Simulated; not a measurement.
**AlCO (doublet): PBE, BLYP, r2SCAN, PBE0, B3LYP over vertical spin and charge gaps and displaced geometries, cc-pVDZ**


Program: an electronic-structure code, Gaussian basis. Level of theory: cc-pVDZ, all electrons in the functionals. These are calculated values, not measurements.

Plan: PBE, BLYP, r2SCAN, PBE0, B3LYP, at charge 0, doublet; charge 0, quartet; charge 1, singlet; charge 1, triplet; displaced geometry v1; displaced geometry v2 (not every functional at every point).

31 further runs of the same task are left out: 9 for a known fault of the program, 12 that didn't finish, 10 set aside as unsound or not needed. Runs told in other sessions of the task aren't counted.

## Step 1: The geometry

The geometry is a PBE0/def2-TZVP stationary point (not a proven minimum).

3 atoms, charge 0, spin multiplicity 2.

Atoms are counted from 1 here; the program's logs count them from 0.

Bond lengths: C1–Al2 1.973 Å, Al2–O3 1.599 Å. Angles: C1–Al2–O3 180.0°.

No dispersion term is added. B3LYP takes the VWN-RPA correlation.

The geometry shown and the zero of energy belong to the point charge 0, doublet. The yardstick, UCCSD(T), and other wave-function levels (R restricted, U unrestricted, valence and pair active spaces) come from earlier runs.

## Step 2: PBE, charge 0, doublet

The input, in.yaml:

```yaml
crystal:
  periodic: [false, false, false]
  atoms:
    - {symbol: C, position_ang: [0.000000, 0.000000, 1.848433]}
    - {symbol: Al, position_ang: [0.000000, 0.000000, -0.124566]}
    - {symbol: O, position_ang: [0.000000, 0.000000, -1.723867]}
basis:
  gaussian: {orbitals: cc-pVDZ}
magnetization: {spin_polarized: true, initial_magnetization: 1}
hamiltonian: {xc: {name: PBE}}
output: {orbitals: {seedname: orbitals}}
```

Command:

```console
> dft run in.yaml --threads 1 --pin off --events-out ev --progress --plain --max-ram 2393MiB
```

Output (excerpt; [...] marks lines left out):

```text
Functional definition: PBE
  name "PBE"
  cite "Perdew, Burke & Ernzerhof, Phys. Rev. Lett. 77, 3865 (1996) doi:10.1103/PhysRevLett.77.3865"
  parent pbe
[...]
568 factors; their error is unknown
[...]
mean field -9667.46852819 eV, -355.2729155656 hartree, gradient 1.4e-5 eV, S^2 1.383804; 11 other end points of the search recorded, 0 dependent functions left out
reference -9667.46856112 eV, -355.2729167756 hartree; 14, 13 occupied and 32, 33 virtual orbitals, 568 factors
Total energy: -9667.46856112 eV, -355.2729167756 hartree
```

Wall time 11 s (1 thread of Arm Neoverse V1, shared host).

From the report: ⟨S²⟩ of the determinant 1.384 (pure doublet: 0.75). The determinant of PBE (⟨S²⟩ 1.38) is far from a pure spin state, so its energy mixes those of several spin states; that is harmless only where they are near-degenerate.

## Step 3: PBE, charge 0, quartet

in.yaml: that of step 2 with these lines changed.

```diff
@@ -8,3 +8,3 @@
   gaussian: {orbitals: cc-pVDZ}
-magnetization: {spin_polarized: true, initial_magnetization: 1}
+magnetization: {spin_polarized: true, initial_magnetization: 3}
 hamiltonian: {xc: {name: PBE}}
```

Launched as before.

Output (excerpt; [...] marks lines left out):

```text
Functional definition: PBE
  name "PBE"
  cite "Perdew, Burke & Ernzerhof, Phys. Rev. Lett. 77, 3865 (1996) doi:10.1103/PhysRevLett.77.3865"
  parent pbe
[...]
568 factors; their error is unknown
[...]
mean field -9667.75794531 eV, -355.2835514485 hartree, gradient 8.9e-6 eV, S^2 3.756872; 3 other end points of the search recorded, 0 dependent functions left out
reference -9667.75797912 eV, -355.2835526908 hartree; 15, 12 occupied and 31, 34 virtual orbitals, 568 factors
Total energy: -9667.75797912 eV, -355.2835526908 hartree
```

Run time: 2.6 s. Hardware: 1 thread of Arm Neoverse V1, shared host.

From the report: ⟨S²⟩ of the determinant 3.757 (pure quartet: 3.75).

From charge 0, doublet: -6.7 kcal/mol.

## Step 4: PBE, charge 1, singlet

in.yaml: that of step 3 with these lines changed.

```diff
@@ -8,3 +8,4 @@
   gaussian: {orbitals: cc-pVDZ}
-magnetization: {spin_polarized: true, initial_magnetization: 3}
+total_charge: 1
+magnetization: {spin_polarized: true, initial_magnetization: 0}
 hamiltonian: {xc: {name: PBE}}
```

Same command.

Output (excerpt; [...] marks lines left out):

```text
Functional definition: PBE
  name "PBE"
  cite "Perdew, Burke & Ernzerhof, Phys. Rev. Lett. 77, 3865 (1996) doi:10.1103/PhysRevLett.77.3865"
  parent pbe
[...]
568 factors; their error is unknown
[...]
mean field -9657.46641089 eV, -354.9053445345 hartree, gradient 6.4e-6 eV, S^2 1.285531; 23 other end points of the search recorded, 0 dependent functions left out
reference -9657.46644846 eV, -354.9053459149 hartree; 13, 13 occupied and 33, 33 virtual orbitals, 568 factors
Total energy: -9657.46644846 eV, -354.9053459149 hartree
```

Run time: 21 s. Hardware: 1 thread of Arm Neoverse V1, shared host.

From the report: ⟨S²⟩ of the determinant 1.286 (pure singlet: 0.00). The determinant of PBE (⟨S²⟩ 1.29) is far from a pure spin state, so its energy mixes those of several spin states; that is harmless only where they are near-degenerate.

From charge 0, doublet: +230.7 kcal/mol.

## Step 5: PBE, charge 1, triplet

in.yaml: that of step 4 with these lines changed.

```diff
@@ -9,3 +9,3 @@
 total_charge: 1
-magnetization: {spin_polarized: true, initial_magnetization: 0}
+magnetization: {spin_polarized: true, initial_magnetization: 2}
 hamiltonian: {xc: {name: PBE}}
```

The command is unchanged.

Output (excerpt; [...] marks lines left out):

```text
Functional definition: PBE
  name "PBE"
  cite "Perdew, Burke & Ernzerhof, Phys. Rev. Lett. 77, 3865 (1996) doi:10.1103/PhysRevLett.77.3865"
  parent pbe
[...]
568 factors; their error is unknown
[...]
mean field -9657.66735241 eV, -354.9127289989 hartree, gradient 2.1e-5 eV, S^2 2.637348; 9 other end points of the search recorded, 0 dependent functions left out
reference -9657.66739088 eV, -354.9127304129 hartree; 14, 12 occupied and 32, 34 virtual orbitals, 568 factors
Total energy: -9657.66739088 eV, -354.9127304129 hartree
```

Wall time 9.5 s (1 thread of Arm Neoverse V1, shared host).

From the report: ⟨S²⟩ of the determinant 2.637 (pure triplet: 2.00). The determinant of PBE (⟨S²⟩ 2.64) is far from a pure spin state, so its energy mixes those of several spin states; that is harmless only where they are near-degenerate.

From charge 0, doublet: +226.0 kcal/mol.

## Step 6: PBE, displaced geometry v1

The input, in.yaml:

```yaml
crystal:
  periodic: [false, false, false]
  atoms:
    - {symbol: C, position_ang: [-0.015433, -0.009008, 1.870073]}
    - {symbol: Al, position_ang: [-0.016266, -0.025151, -0.114079]}
    - {symbol: O, position_ang: [0.031698, 0.034159, -1.755994]}
basis:
  gaussian: {orbitals: cc-pVDZ}
magnetization: {spin_polarized: true, initial_magnetization: 1}
hamiltonian: {xc: {name: PBE}}
output: {orbitals: {seedname: orbitals}}
```

Same command.

Output (excerpt; [...] marks lines left out):

```text
Functional definition: PBE
  name "PBE"
  cite "Perdew, Burke & Ernzerhof, Phys. Rev. Lett. 77, 3865 (1996) doi:10.1103/PhysRevLett.77.3865"
  parent pbe
[...]
568 factors; their error is unknown
[...]
mean field -9667.54413409 eV, -355.2756940309 hartree, gradient 2.0e-6 eV, S^2 1.357817; 13 other end points of the search recorded, 0 dependent functions left out
reference -9667.54416660 eV, -355.2756952256 hartree; 14, 13 occupied and 32, 33 virtual orbitals, 568 factors
Total energy: -9667.54416660 eV, -355.2756952256 hartree
```

Wall time 62 s (1 thread of Arm Neoverse V1, shared host).

From the report: ⟨S²⟩ of the determinant 1.358 (pure doublet: 0.75). The determinant of PBE (⟨S²⟩ 1.36) is far from a pure spin state, so its energy mixes those of several spin states; that is harmless only where they are near-degenerate.

From charge 0, doublet: -1.7 kcal/mol.

## Step 7: PBE, displaced geometry v2

The input, in.yaml:

```yaml
crystal:
  periodic: [false, false, false]
  atoms:
    - {symbol: C, position_ang: [0.084376, 0.005225, 1.843431]}
    - {symbol: Al, position_ang: [-0.080498, 0.013599, -0.117975]}
    - {symbol: O, position_ang: [-0.003878, -0.018825, -1.725456]}
basis:
  gaussian: {orbitals: cc-pVDZ}
magnetization: {spin_polarized: true, initial_magnetization: 1}
hamiltonian: {xc: {name: PBE}}
output: {orbitals: {seedname: orbitals}}
```

Same command.

Output (excerpt; [...] marks lines left out):

```text
Functional definition: PBE
  name "PBE"
  cite "Perdew, Burke & Ernzerhof, Phys. Rev. Lett. 77, 3865 (1996) doi:10.1103/PhysRevLett.77.3865"
  parent pbe
[...]
568 factors; their error is unknown
[...]
mean field -9667.48563062 eV, -355.2735440681 hartree, gradient 2.8e-6 eV, S^2 1.381239; 12 other end points of the search recorded, 0 dependent functions left out
reference -9667.48566321 eV, -355.2735452659 hartree; 14, 13 occupied and 32, 33 virtual orbitals, 568 factors
Total energy: -9667.48566321 eV, -355.2735452659 hartree
```

It took 25 s on 1 thread of Arm Neoverse V1, shared host.

From the report: ⟨S²⟩ of the determinant 1.381 (pure doublet: 0.75). The determinant of PBE (⟨S²⟩ 1.38) is far from a pure spin state, so its energy mixes those of several spin states; that is harmless only where they are near-degenerate.

From charge 0, doublet: -0.4 kcal/mol.

## Step 8: BLYP, charge 0, doublet

The input, in.yaml:

```yaml
crystal:
  periodic: [false, false, false]
  atoms:
    - {symbol: C, position_ang: [0.000000, 0.000000, 1.848433]}
    - {symbol: Al, position_ang: [0.000000, 0.000000, -0.124566]}
    - {symbol: O, position_ang: [0.000000, 0.000000, -1.723867]}
basis:
  gaussian: {orbitals: cc-pVDZ}
magnetization: {spin_polarized: true, initial_magnetization: 1}
hamiltonian: {xc: {name: BLYP}}
```

The command is unchanged.

Output (excerpt; [...] marks lines left out):

```text
Functional definition: BLYP
  name "BLYP"
  cite "Becke, Phys. Rev. A 38, 3098 (1988) doi:10.1103/PhysRevA.38.3098"
  cite "Lee, Yang & Parr, Phys. Rev. B 37, 785 (1988) doi:10.1103/PhysRevB.37.785"
[...]
568 factors; their error is unknown
[...]
mean field -9674.48414158 eV, -355.5307346022 hartree, gradient 3.1e-5 eV, S^2 1.309831; 11 other end points of the search recorded, 0 dependent functions left out
reference -9674.48439910 eV, -355.5307440657 hartree; 14, 13 occupied and 32, 33 virtual orbitals, 568 factors
Total energy: -9674.48439910 eV, -355.5307440657 hartree
```

Wall time 11 s (1 thread of Arm Neoverse V1, shared host).

From the report: ⟨S²⟩ of the determinant 1.310 (pure doublet: 0.75). The determinant of BLYP (⟨S²⟩ 1.31) is far from a pure spin state, so its energy mixes those of several spin states; that is harmless only where they are near-degenerate.

## Step 9: BLYP, displaced geometry v1

The input, in.yaml:

```yaml
crystal:
  periodic: [false, false, false]
  atoms:
    - {symbol: C, position_ang: [-0.015433, -0.009008, 1.870073]}
    - {symbol: Al, position_ang: [-0.016266, -0.025151, -0.114079]}
    - {symbol: O, position_ang: [0.031698, 0.034159, -1.755994]}
basis:
  gaussian: {orbitals: cc-pVDZ}
magnetization: {spin_polarized: true, initial_magnetization: 1}
hamiltonian: {xc: {name: BLYP}}
```

Same command.

Output (excerpt; [...] marks lines left out):

```text
Functional definition: BLYP
  name "BLYP"
  cite "Becke, Phys. Rev. A 38, 3098 (1988) doi:10.1103/PhysRevA.38.3098"
  cite "Lee, Yang & Parr, Phys. Rev. B 37, 785 (1988) doi:10.1103/PhysRevB.37.785"
[...]
568 factors; their error is unknown
[...]
mean field -9674.56181908 eV, -355.5335891978 hartree, gradient 6.5e-6 eV, S^2 1.281193; 13 other end points of the search recorded, 0 dependent functions left out
reference -9674.56207556 eV, -355.5335986232 hartree; 14, 13 occupied and 32, 33 virtual orbitals, 568 factors
Total energy: -9674.56207556 eV, -355.5335986232 hartree
```

Wall time 58 s (1 thread of Arm Neoverse V1, shared host).

From the report: ⟨S²⟩ of the determinant 1.281 (pure doublet: 0.75). The determinant of BLYP (⟨S²⟩ 1.28) is far from a pure spin state, so its energy mixes those of several spin states; that is harmless only where they are near-degenerate.

From charge 0, doublet: -1.8 kcal/mol.

## Step 10: BLYP, displaced geometry v2

The input, in.yaml:

```yaml
crystal:
  periodic: [false, false, false]
  atoms:
    - {symbol: C, position_ang: [0.084376, 0.005225, 1.843431]}
    - {symbol: Al, position_ang: [-0.080498, 0.013599, -0.117975]}
    - {symbol: O, position_ang: [-0.003878, -0.018825, -1.725456]}
basis:
  gaussian: {orbitals: cc-pVDZ}
magnetization: {spin_polarized: true, initial_magnetization: 1}
hamiltonian: {xc: {name: BLYP}}
```

Launched as before.

Output (excerpt; [...] marks lines left out):

```text
Functional definition: BLYP
  name "BLYP"
  cite "Becke, Phys. Rev. A 38, 3098 (1988) doi:10.1103/PhysRevA.38.3098"
  cite "Lee, Yang & Parr, Phys. Rev. B 37, 785 (1988) doi:10.1103/PhysRevB.37.785"
[...]
568 factors; their error is unknown
[...]
mean field -9674.50136652 eV, -355.5313676071 hartree, gradient 2.5e-6 eV, S^2 1.307750; 12 other end points of the search recorded, 0 dependent functions left out
reference -9674.50162400 eV, -355.5313770692 hartree; 14, 13 occupied and 32, 33 virtual orbitals, 568 factors
Total energy: -9674.50162400 eV, -355.5313770692 hartree
```

It took 25 s on 1 thread of Arm Neoverse V1, shared host.

From the report: ⟨S²⟩ of the determinant 1.308 (pure doublet: 0.75). The determinant of BLYP (⟨S²⟩ 1.31) is far from a pure spin state, so its energy mixes those of several spin states; that is harmless only where they are near-degenerate.

From charge 0, doublet: -0.4 kcal/mol.

## Step 11: r2SCAN, charge 0, doublet

The input, in.yaml:

```yaml
crystal:
  periodic: [false, false, false]
  atoms:
    - {symbol: C, position_ang: [0.000000, 0.000000, 1.848433]}
    - {symbol: Al, position_ang: [0.000000, 0.000000, -0.124566]}
    - {symbol: O, position_ang: [0.000000, 0.000000, -1.723867]}
basis:
  gaussian: {orbitals: cc-pVDZ}
magnetization: {spin_polarized: true, initial_magnetization: 1}
hamiltonian: {xc: {name: r2SCAN}}
output: {forces: true}
```

Launched as before.

Output:

```text
Functional definition: r2SCAN
  name "r2SCAN"
  cite "Furness, Kaplan, Ning, Perdew & Sun, J. Phys. Chem. Lett. 11, 8208 (2020) doi:10.1021/acs.jpclett.0c02405"
  cite "Furness, Kaplan, Ning, Perdew & Sun, J. Phys. Chem. Lett. 11, 9248 (2020) doi:10.1021/acs.jpclett.0c03077"
  parent r2scan
  parameter k0 = 0.174
  parameter k1 = 0.065
  parameter a1 = 4.9479
  exchange = r2scan_x(k0 = k0, k1 = k1, a1 = a1)
  correlation = r2scan_c
568 factors; their error is unknown
mean field evaluation 1: about -9660.5223 eV, gradient 5.1e1 eV
mean field evaluation 2: about -9431.2854 eV, gradient 1.3e2 eV
mean field evaluation 4: about -9575.2617 eV, gradient 1.0e2 eV
mean field evaluation 8: about -9671.9429 eV, gradient 3.1e-1 eV
mean field evaluation 16: about -9672.3102 eV, gradient 1.0e-1 eV
mean field evaluation 32: about -9671.4148 eV, gradient 5.3e0 eV
mean field evaluation 64: about -9670.0083 eV, gradient 1.3e1 eV
mean field evaluation 96: about -9671.8875 eV, gradient 2.5e-2 eV
mean field evaluation 128: about -9671.9840 eV, gradient 1.9e0 eV
mean field -9672.31033344 eV, -355.4508486266 hartree, gradient 8.7e-6 eV, S^2 1.530472; 15 other end points of the search recorded, 0 dependent functions left out
the calculation of the forces begins
reference -9672.31034716 eV, -355.4508491307 hartree; 14, 13 occupied and 32, 33 virtual orbitals, 568 factors
WARN: the results are in doubt because the forces break the atoms' symmetry
Total energy: -9672.31034716 eV, -355.4508491307 hartree
Atom 0 at     0.000000     0.000000     1.848433 Å, force    -0.013177    -0.000000     0.117845 eV/Å
Atom 1 at     0.000000     0.000000    -0.124566 Å, force     0.029434     0.000000     1.630447 eV/Å
Atom 2 at     0.000000     0.000000    -1.723867 Å, force    -0.016257    -0.000000    -1.748292 eV/Å
Dipole moment:     0.004124    -0.000000     0.622881 e Å
In doubt: the forces break the atoms' symmetry
```

Wall time 24 s (1 thread of Arm Neoverse V1, shared host).

From the report: ⟨S²⟩ of the determinant 1.530 (pure doublet: 0.75). The determinant of r2SCAN (⟨S²⟩ 1.53) is far from a pure spin state, so its energy mixes those of several spin states; that is harmless only where they are near-degenerate. The program marks this result as in doubt; its last lines say why.

## Step 12: r2SCAN, charge 0, quartet

in.yaml: that of step 11 with these lines changed.

```diff
@@ -8,3 +8,3 @@
   gaussian: {orbitals: cc-pVDZ}
-magnetization: {spin_polarized: true, initial_magnetization: 1}
+magnetization: {spin_polarized: true, initial_magnetization: 3}
 hamiltonian: {xc: {name: r2SCAN}}
```

Launched as before.

Output:

```text
Functional definition: r2SCAN
  name "r2SCAN"
  cite "Furness, Kaplan, Ning, Perdew & Sun, J. Phys. Chem. Lett. 11, 8208 (2020) doi:10.1021/acs.jpclett.0c02405"
  cite "Furness, Kaplan, Ning, Perdew & Sun, J. Phys. Chem. Lett. 11, 9248 (2020) doi:10.1021/acs.jpclett.0c03077"
  parent r2scan
  parameter k0 = 0.174
  parameter k1 = 0.065
  parameter a1 = 4.9479
  exchange = r2scan_x(k0 = k0, k1 = k1, a1 = a1)
  correlation = r2scan_c
568 factors; their error is unknown
mean field evaluation 1: about -9661.9734 eV, gradient 5.0e1 eV
mean field evaluation 2: about -9449.8659 eV, gradient 1.3e2 eV
mean field evaluation 4: about -9660.2792 eV, gradient 3.9e1 eV
mean field evaluation 8: about -9672.7850 eV, gradient 4.4e-2 eV
mean field evaluation 16: about -9670.9984 eV, gradient 4.6e-1 eV
mean field -9672.78505254 eV, -355.4682942315 hartree, gradient 1.3e-5 eV, S^2 3.764716; 3 other end points of the search recorded, 0 dependent functions left out
the calculation of the forces begins
reference -9672.78506642 eV, -355.4682947418 hartree; 15, 12 occupied and 31, 34 virtual orbitals, 568 factors
Total energy: -9672.78506642 eV, -355.4682947418 hartree
Atom 0 at     0.000000     0.000000     1.848433 Å, force    -0.000000    -0.000000    -0.880751 eV/Å
Atom 1 at     0.000000     0.000000    -0.124566 Å, force     0.000000     0.000000     2.436096 eV/Å
Atom 2 at     0.000000     0.000000    -1.723867 Å, force    -0.000000    -0.000000    -1.555345 eV/Å
Dipole moment:     0.000000    -0.000000     0.671682 e Å
```

It took 7.5 s on 1 thread of Arm Neoverse V1, shared host.

From the report: ⟨S²⟩ of the determinant 3.765 (pure quartet: 3.75).

From charge 0, doublet: -10.9 kcal/mol.

## Step 13: r2SCAN, charge 1, singlet

in.yaml: that of step 12 with these lines changed.

```diff
@@ -8,3 +8,4 @@
   gaussian: {orbitals: cc-pVDZ}
-magnetization: {spin_polarized: true, initial_magnetization: 3}
+total_charge: 1
+magnetization: {spin_polarized: true, initial_magnetization: 0}
 hamiltonian: {xc: {name: r2SCAN}}
```

Same command.

Output:

```text
Functional definition: r2SCAN
  name "r2SCAN"
  cite "Furness, Kaplan, Ning, Perdew & Sun, J. Phys. Chem. Lett. 11, 8208 (2020) doi:10.1021/acs.jpclett.0c02405"
  cite "Furness, Kaplan, Ning, Perdew & Sun, J. Phys. Chem. Lett. 11, 9248 (2020) doi:10.1021/acs.jpclett.0c03077"
  parent r2scan
  parameter k0 = 0.174
  parameter k1 = 0.065
  parameter a1 = 4.9479
  exchange = r2scan_x(k0 = k0, k1 = k1, a1 = a1)
  correlation = r2scan_c
568 factors; their error is unknown
mean field evaluation 1: about -9633.0255 eV, gradient 7.7e1 eV
mean field evaluation 2: about -9248.7333 eV, gradient 1.8e2 eV
mean field evaluation 4: about -9509.4987 eV, gradient 1.1e2 eV
mean field evaluation 8: about -9645.0648 eV, gradient 5.8e1 eV
mean field evaluation 16: about -9661.2248 eV, gradient 1.1e-5 eV
mean field evaluation 32: about -9662.3351 eV, gradient 1.6e-1 eV
mean field evaluation 64: about -9661.2903 eV, gradient 5.3e0 eV
mean field evaluation 96: about -9656.5950 eV, gradient 2.9e1 eV
mean field evaluation 128: about -9661.7384 eV, gradient 1.6e-6 eV
mean field evaluation 160: about -9661.7339 eV, gradient 1.4e-4 eV
mean field evaluation 192: about -9662.1379 eV, gradient 1.2e0 eV
mean field evaluation 224: about -9660.8778 eV, gradient 9.7e0 eV
mean field evaluation 256: about -9662.3306 eV, gradient 4.2e-1 eV
mean field -9662.33596577 eV, -355.0842973756 hartree, gradient 2.8e-6 eV, S^2 1.583157; 24 other end points of the search recorded, 0 dependent functions left out
the calculation of the forces begins
reference -9662.33598046 eV, -355.0842979155 hartree; 13, 13 occupied and 33, 33 virtual orbitals, 568 factors
WARN: the results are in doubt because the forces break the atoms' symmetry
Total energy: -9662.33598046 eV, -355.0842979155 hartree
Atom 0 at     0.000000     0.000000     1.848433 Å, force    -0.007149     0.013983     0.373477 eV/Å
Atom 1 at     0.000000     0.000000    -0.124566 Å, force     0.015956    -0.031239     4.538607 eV/Å
Atom 2 at     0.000000     0.000000    -1.723867 Å, force    -0.008807     0.017256    -4.912084 eV/Å
Dipole moment:     0.003092    -0.006051     0.640354 e Å
In doubt: the forces break the atoms' symmetry
```

Run time: 45 s. Hardware: 1 thread of Arm Neoverse V1, shared host.

From the report: ⟨S²⟩ of the determinant 1.583 (pure singlet: 0.00). The determinant of r2SCAN (⟨S²⟩ 1.58) is far from a pure spin state, so its energy mixes those of several spin states; that is harmless only where they are near-degenerate. The program marks this result as in doubt; its last lines say why.

From charge 0, doublet: +230.0 kcal/mol.

(Continued in part 2 of 3.)
